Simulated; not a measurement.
InAs (zinc blende, space group No. 216), LDA (plane waves, PAW), all energies at zero smearing, with the estimated change up to a 700 eV cutoff added, with one set of potentials and settings (totals compare only within such a set). Cell of 2 atoms (1 In, 1 As): -10231.304 eV.

```csv
element,reference phase,E (eV/atom)
In,"I4/mmm, 1 atoms in the cell",-5457.2167
As,"R-3m, 2 atoms in the cell",-4773.6775
```

Formation energy per atom, worked out: (-10231.304 − 1×(-5457.2167) − 1×(-4773.6775))/2 = -0.205 eV/atom (-20 kJ per mol of atoms), at 0 K, without zero-point energy or fitted corrections.

Measured, for comparison: ΔH_f (eV/atom) -0.31 [room temperature; 298 K; as given in Yubo Zhang, Daniil A. Kitchaev, Julia Yang et al., npj Computational Materials (2018), doi:10.1038/s41524-018-0065-z] against -0.21. The calculation is for a static lattice.

Space group F-43m (zinc blende). Symmetry was held in the LDA relaxation; of distortions, only those at the zone centre were tested. The references are the lowest solids computed at this level, not always the standard phases.

Potentials: the earlier of the program's two PAW sets. The files were generated under PBE; for other functionals the program regenerates the frozen cores, and for LDA and PBEsol the local potential too.
